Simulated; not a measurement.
RbBr (rock salt, space group No. 225) is relaxed with r²SCAN (plane waves, PAW). What lattice parameters of the conventional cell result?

a = 6.926 Å.

Is it a metal or does it have a gap at this level?

A gap of 4.89 eV, direct.

Measured, for comparison: gap (eV) 7.20 [temperature not stated; as given in arXiv:cond-mat/9809176] against 4.89; a (Å) 6.822 [0 K or low temperature; as given in Klaus Doll, Hermann Stoll, Physical review. B, Condensed matter (1998), arXiv:cond-mat/9801031] against 6.926. The calculation is for a static lattice.

Space group Fm-3m (rock salt). The cell was relaxed with r²SCAN under the symmetry of its start; phonons on a q-mesh show no instability. Spin–orbit coupling is left out wherever it is not named.

Potentials: the later of the program's two PAW sets.
